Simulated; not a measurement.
In r²SCAN (plane waves, PAW), InAs in the zinc blende structure (F-43m) relaxes to a = 6.108 Å. In has 4 nearest neighbours from 2.64 Å (tetrahedral); As has 4 nearest neighbours from 2.64 Å (tetrahedral).

It is gapped at this level: 0.08 eV (direct). The valence maximum lies at Γ and the conduction minimum at Γ. HSE06 on the same cell gives 0.36 eV. Gap from r²SCAN with spin–orbit coupling: none (metallic).

An equation-of-state fit gives a bulk modulus of 57.2 GPa. The relaxed-ion elastic constants in GPa are C11 = 83.0, C12 = 45.1, C44 = 37.9. The elastic constants imply a Debye temperature near 248 K. The phonon dispersion is stable (no imaginary branch). Without the LO–TO term the highest mode at Γ lies at 210 cm⁻¹. Bader charges are In +0.84, As -0.84 e.

Measured, for comparison: gap (eV) 0.44 [E0, Γ; static lattice; as given in arXiv:2302.06325] against 0.08 (0.00 with spin–orbit coupling); HSE06 0.36; a (Å) 6.047 [static lattice; 0 K; as given in Daniel Mejia-Rodriguez, S. B. Trickey, Physical review. B. (2018), arXiv:1807.09216] against 6.108; B₀ (GPa) 58.6 [static lattice; 0 K; as given in Daniel Mejia-Rodriguez, S. B. Trickey, Physical review. B. (2018), arXiv:1807.09216] against 57.2. The calculation is for a static lattice.

The cell was relaxed with r²SCAN under the symmetry of its start. Scalar-relativistic: spin–orbit coupling is off unless named, which matters more the heavier the elements.

Potentials: the earlier of the program's two PAW sets. The files were generated under PBE; for other functionals the program regenerates the frozen cores, and for LDA and PBEsol the local potential too.
